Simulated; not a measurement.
Task: CoPt (L1₀ or tetragonal B2, P4/mmm) is relaxed with PBEsol (plane waves, PAW). What lattice parameters of the conventional cell result?

Result: a = 2.658 Å, c = 3.663 Å.

Measured, for comparison: c (Å) 3.707 [temperature not stated; as given in S Karoui, H Amara, B Legrand et al., Journal of Physics Condensed Matter (2013), arXiv:1204.5845] against 3.663. The calculation is for a static lattice.

The PBEsol relaxation kept the symmetry of its start. Spin order of the final state: ferromagnetic, chosen from 5 collinear starts compared on coarse meshes (ties went to the first, and starts can fall back to one state), not a proven ground state. Textbook magnetic order: ferromagnetic. Axis ratios of metals converge slowly with the k-mesh, so a and c are less sure than the volume. Scalar-relativistic: spin–orbit coupling is off unless named, which matters more the heavier the elements.

Potentials: the earlier of the program's two PAW sets. The files were generated under PBE; for other functionals the program regenerates the frozen cores, and for LDA and PBEsol the local potential too.
